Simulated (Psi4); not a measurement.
# C3H8O (1-propanol): TPSSh/cc-pVDZ

What is the vertical ionisation energy of C3H8O (1-propanol) at TPSSh/cc-pVDZ? 

The calculation is run with Psi4 1.11.

2 further runs of the same task are left out: 2 set aside as unsound or not needed.

**What is known from experiment.**

The rotational constants of the Aa conformer, in which both the CCCO chain and the hydroxyl group are anti, are $A = 26401.4765 \pm 0.0025$ MHz, $B = 3802.15318 \pm 0.00036$ MHz and $C = 3549.45833 \pm 0.00049$ MHz in the ground state, from a fit of rotational spectra with Watson's A-reduced Hamiltonian in representation I$^r$ [1]. They include zero-point vibrational averaging, which typically puts such constants below those of the equilibrium structure by roughly 1 %, far more than the fitted uncertainties.

The dipole moment of the same conformer was measured through the Stark effect in a supersonic expansion, with a cavity Fourier transform microwave spectrometer; the components are $|\mu_a| = 0.3589 \pm 0.0007$ D and $|\mu_b| = 1.2820 \pm 0.0013$ D, with $\mu_c$ zero, and the total is $1.3312 \pm 0.0013$ D [1]. For the Ga conformer, with a gauche chain, a total of $1.4145 \pm 0.0017$ D is quoted from earlier Stark work [1]. The difference of 0.083 D is one between conformers, so each total needs a calculation at its own geometry.

Sources

[1] "Electric Dipole Moments from Stark Effect in Supersonic Expansion: n-Propanol, n-Butanol, and n-Butyl Cyanide" (2023, doi:10.3390/molecules28041692)

This is context; the session makes no direct comparison.

## (1) The molecule

The species is C3H8O (12 atoms), meant as a singlet with charge 0. SMILES: `CCCO`. Geometry: relaxed at PBE0-D4/def2-TZVP. This is one conformer, not always the lowest.

Bond lengths: C1–C2 1.519 Å, C2–C3 1.516 Å, C3–O4 1.412 Å, C1–H5 1.094 Å, C1–H6 1.092 Å, C1–H7 1.093 Å, C2–H8 1.097 Å, C2–H9 1.094 Å, C3–H10 1.101 Å, C3–H11 1.094 Å, O4–H12 0.961 Å. Some angles: C1–C2–C3 112.3°, C2–C3–O4 113.3°, C1–C2–H8 109.7°, C1–C2–H9 110.5°, C3–C2–H8 109.0°, C3–C2–H9 108.6°, C2–C1–H5 111.3°, C2–C1–H6 111.4°, C2–C1–H7 111.1°, C2–C3–H10 109.8°.

## (2) Energy and forces at TPSSh/cc-pVDZ

Input file calc.py:

```python
import psi4

psi4.set_memory('1600 MB')
psi4.set_num_threads(1)
psi4.core.set_output_file('output.dat', False)

molecule = psi4.geometry("""
C     -1.83133359     2.15277600    -0.47337639
C     -0.30594666     0.21505083     0.99550772
C      1.51574932    -1.23021171    -0.67746682
O      3.02866406    -2.96951563     0.66499462
H     -2.94060282     1.25874657    -1.97022846
H     -3.14223660     3.16736996     0.75437867
H     -0.59809832     3.55174025    -1.36324843
H     -1.58680303    -1.12986725     1.91826099
H      0.77138620     1.13251287     2.50388712
H      0.46770722    -2.17809833    -2.20342066
H      2.83591200     0.08050233    -1.57792131
H      1.93130010    -4.15512980     1.49288364
units au
symmetry c1
""")

psi4.set_options({
    'basis': 'cc-pVDZ',
    'puream': True,
    'e_convergence': 1e-09,
    'd_convergence': 1e-08,
    'scf_type': 'pk',
    'dft_radial_points': 99,
    'dft_spherical_points': 590,
})

result, w = psi4.gradient("tpssh", return_wfn=True)
psi4.oeprop(w, "MULLIKEN_CHARGES", "QUADRUPOLE", "MAYER_INDICES")
print('gradient / Eh bohr^-1')
print(result.np.round(6))
print(f'energy = {w.energy():.10f} Eh')
for k, v in sorted(psi4.core.scalar_variables().items()):
    print(f'{k:45s} {v:18.10f}')
```

Started as:

```sh
$ python calc.py
```

output.dat:

```text
[...]
  Running in c1 symmetry.
[...]
  Nuclear repulsion =  130.787040630668145
[...]
  Multiplicity = 1
[...]
  Nalpha       = 17
  Nbeta        = 17
[...]
    Number of basis functions: 96
[...]
   @RKS iter   1:  -193.98497679591196   -1.94600e-01   8.99865e-03 ADIIS/DIIS
[...]
   @RKS iter  11:  -194.36962838115156   -2.82228e-11   7.50310e-09 DIIS
[...]
  @RKS Final Energy:  -194.36962838115156
   => Energetics <=
    Nuclear Repulsion Energy =            130.7870406306681446
    One-Electron Energy =                -521.5550991889605257
    Two-Electron Energy =                 221.6767395745398233
    DFT Exchange-Correlation Energy =     -25.2783093973989708
    Empirical Dispersion Energy =           0.0000000000000000
    VV10 Nonlocal Energy =                  0.0000000000000000
    Total Energy =                       -194.3696283811515571
[...]
  -Total Gradient:
     Atom            X                  Y                   Z
    ------   -----------------  -----------------  -----------------
       1        0.000464080174    -0.000206556051    -0.000871053265
       2        0.000316493319    -0.001176126210     0.000650731650
       3        0.001901814361     0.001702388512     0.000102242891
       4       -0.014277267762    -0.001976236510    -0.000079291959
       5        0.003555952362     0.002803613705     0.004803335855
       6        0.004221161296    -0.003291831572    -0.003839088898
       7       -0.003852724257    -0.004475760404     0.002848824004
       8        0.003837903494     0.004119097930    -0.002771075553
       9       -0.003256118526    -0.002561433569    -0.004643195441
      10        0.003649457992     0.002311762332     0.005313769252
      11       -0.004250478316    -0.003278182163     0.002396786213
      12        0.007685134198     0.006034727913    -0.003914847318
[...]
 Multipole Moments:
 ------------------------------------------------------------------------------------
     Multipole            Electronic (a.u.)      Nuclear  (a.u.)        Total (a.u.)
 ------------------------------------------------------------------------------------
 L = 1.  Multiply by 2.5417464519 to convert [e a0] to [Debye]
 Dipole X            :          3.0762315           -3.6735455           -0.5973140
 Dipole Y            :         -2.9758911            2.9724535           -0.0034375
 Dipole Z            :          0.8098029           -0.7696612            0.0401418
 Magnitude           :                                                    0.5986711
 L = 2.  Multiply by 1.3450342976 to convert [e a0^2] to [Debye ang]
 Quadrupole XX       :       -154.3558943          132.4473954          -21.9084990
 Quadrupole XY       :        123.0556813         -121.2800396            1.7756417
[...]
```

On the terminal:

```text
gradient / Eh bohr^-1
[[ 4.6400e-04 -2.0700e-04 -8.7100e-04]
 [ 3.1600e-04 -1.1760e-03  6.5100e-04]
 [ 1.9020e-03  1.7020e-03  1.0200e-04]
 [-1.4277e-02 -1.9760e-03 -7.9000e-05]
 [ 3.5560e-03  2.8040e-03  4.8030e-03]
 [ 4.2210e-03 -3.2920e-03 -3.8390e-03]
 [-3.8530e-03 -4.4760e-03  2.8490e-03]
 [ 3.8380e-03  4.1190e-03 -2.7710e-03]
 [-3.2560e-03 -2.5610e-03 -4.6430e-03]
 [ 3.6490e-03  2.3120e-03  5.3140e-03]
 [-4.2500e-03 -3.2780e-03  2.3970e-03]
 [ 7.6850e-03  6.0350e-03 -3.9150e-03]]
energy = -194.3696283812 Eh
CURRENT ENERGY                                   -194.3696283812
CURRENT REFERENCE ENERGY                         -194.3696283812
DD SOLVATION ENERGY                                 0.0000000000
DFT FUNCTIONAL TOTAL ENERGY                      -194.3696283812
DFT TOTAL ENERGY                                 -194.3696283812
DFT VV10 ENERGY                                     0.0000000000
DFT XC ENERGY                                     -25.2783093974
GRID ELECTRONS ALPHA                               17.0000009344
GRID ELECTRONS BETA                                17.0000009344
GRID ELECTRONS TOTAL                               34.0000018687
NUCLEAR REPULSION ENERGY                          130.7870406307
ONE-ELECTRON ENERGY                              -521.5550991890
PCM POLARIZATION ENERGY                             0.0000000000
PE ENERGY                                           0.0000000000
SCF ITERATION ENERGY                             -194.3696283812
SCF ITERATIONS                                     11.0000000000
SCF TOTAL ENERGY                                 -194.3696283812
TWO-ELECTRON ENERGY                               221.6767395745
XC GRID RADIAL POINTS                              99.0000000000
XC GRID SPHERICAL POINTS                          590.0000000000
XC GRID TOTAL POINTS                           657211.0000000000
```

Run time: 50 s. Hardware: 1 thread of AMD EPYC 9R45 (Zen 5), shared host; peak memory 0.91 GiB.

## (3) The doublet cation at the same level

Input file c3h8o.inp:

```
memory 1.6 GB

molecule molecule1 {
  1 2
  C
  C 1 r2
  C 2 r3 1 a3
  O 3 r4 2 a4 1 d4
  H 1 r5 2 a5 3 d5
  H 1 r6 5 a6 2 d6
  H 1 r7 6 a7 5 d7
  H 2 r8 3 a8 4 d8
  H 2 r9 8 a9 3 d9
  H 3 r10 4 a10 2 d10
  H 3 r11 10 a11 4 d11
  H 4 r12 3 a12 11 d12

  r2 = 1.518951
  r3 = 1.515906
  a3 = 112.31324
  r4 = 1.411653
  a4 = 113.30997
  d4 = 177.53098
  r5 = 1.093533
  a5 = 111.33851
  d5 = 59.44255
  r6 = 1.0916
  a6 = 107.62485
  d6 = -122.37534
  r7 = 1.09347
  a7 = 107.61343
  d7 = 115.63152
  r8 = 1.097436
  a8 = 108.99142
  d8 = -60.67967
  r9 = 1.094462
  a9 = 106.55232
  d9 = -116.9784
  r10 = 1.100563
  a10 = 110.9693
  d10 = -124.00412
  r11 = 1.093698
  a11 = 106.93314
  d11 = 114.80115
  r12 = 0.960612
  a12 = 108.21045
  d12 = 179.75885
  symmetry c1
}

set {
  basis                cc-pVDZ
  reference            uks
  puream               true
  e_convergence        1e-09
  d_convergence        1e-08
  scf_type             pk
  dft_radial_points    99
  dft_spherical_points 590
  maxiter              200
}

e, wfn = gradient("tpssh", return_wfn=True)
oeprop(wfn, "MAYER_INDICES", "DIPOLE", "WIBERG_LOWDIN_INDICES", title="TPSSH")
print_variables()
```

Started as:

```sh
$ psi4 -i c3h8o.inp -o c3h8o.out -n 1
```

c3h8o.out:

```text
[...]
  Running in c1 symmetry.
[...]
  Nuclear repulsion =  130.787053446471106
[...]
  Multiplicity = 2
[...]
  Nalpha       = 17
  Nbeta        = 16
[...]
    Number of basis functions: 96
[...]
   @UKS iter   1:  -193.72369977539697    6.66773e-02   7.44760e-03 ADIIS/DIIS
[...]
   @UKS iter  16:  -194.00866155712947   -1.03455e-11   8.52304e-09 DIIS
[...]
   @S^2 Observed:                7.533727082E-01
[...]
  @UKS Final Energy:  -194.00866155712947
   => Energetics <=
    Nuclear Repulsion Energy =            130.7870534464711056
    One-Electron Energy =                -512.6342302674069060
    Two-Electron Energy =                 212.7774460347704064
    DFT Exchange-Correlation Energy =     -24.9389307709640455
    Empirical Dispersion Energy =           0.0000000000000000
    VV10 Nonlocal Energy =                  0.0000000000000000
    Total Energy =                       -194.0086615571294715
[...]
  -Total Gradient:
     Atom            X                  Y                   Z
    ------   -----------------  -----------------  -----------------
       1       -0.000754763368     0.028453553176    -0.002125832453
       2        0.015671107874    -0.052776118416     0.011801193889
       3       -0.033192809008     0.040735165879    -0.017987787569
       4       -0.015625068154     0.005967995127     0.032030232784
       5        0.005284561476    -0.000465792786     0.003890313268
       6        0.000363376259    -0.013300666771    -0.003560256468
       7       -0.004971939255     0.000701401996     0.002715058331
       8        0.004227925000    -0.001869433810    -0.001403334679
       9       -0.007243481637     0.003590164054    -0.006190697318
      10        0.015554238011    -0.002941890237    -0.001528888789
      11       -0.003109446876     0.003599201250    -0.002625794875
      12        0.023796543101    -0.011692901517    -0.015021457624
[...]
 Multipole Moments:
 ------------------------------------------------------------------------------------
     Multipole            Electronic (a.u.)      Nuclear  (a.u.)        Total (a.u.)
 ------------------------------------------------------------------------------------
 L = 1.  Multiply by 2.5417464519 to convert [e a0] to [Debye]
 Dipole X            :          0.1089495           -0.6820214           -0.5730719
 Dipole Y            :         -1.9324346            1.8740003           -0.0584343
 Dipole Z            :          4.7137278           -4.3526724            0.3610553
 Magnitude           :                                                    0.6798433
[...]
```

Run time: 1.8 min. Hardware: 1 thread of AMD EPYC 9R45 (Zen 5), shared host; peak memory 0.92 GiB.

## (4) Outcome

At TPSSh/cc-pVDZ:

```
                                          quantity          value
                       singlet C3H8O: total energy  -194.36963 Eh
                      singlet C3H8O: dipole moment         1.52 D
                        singlet C3H8O: HOMO energy       -6.50 eV
                        singlet C3H8O: LUMO energy        1.62 eV
                      singlet C3H8O: HOMO–LUMO gap        8.12 eV
           singlet C3H8O: largest force on an atom     0.741 eV/Å
                      doublet cation: total energy  -194.00866 Eh
doublet cation: HOMO energy (highest over α and β)      -14.39 eV
 doublet cation: LUMO energy (lowest over α and β)      -12.96 eV
                              doublet cation: ⟨S²⟩          0.753
          doublet cation: largest force on an atom     2.895 eV/Å
vertical ionisation energy (to the doublet cation)       9.822 eV
```

In words: Removing an electron at fixed nuclei costs 9.82 eV (227 kcal/mol). The largest force (singlet C3H8O) is 0.74 eV/Å: the shape isn't a stationary point for this species at this level. The negative HOMO energy of the first species, 6.50 eV, lies 3.32 eV below that difference. Mulliken charges (singlet C3H8O) run from -0.28 on O4 to +0.14 on C3.
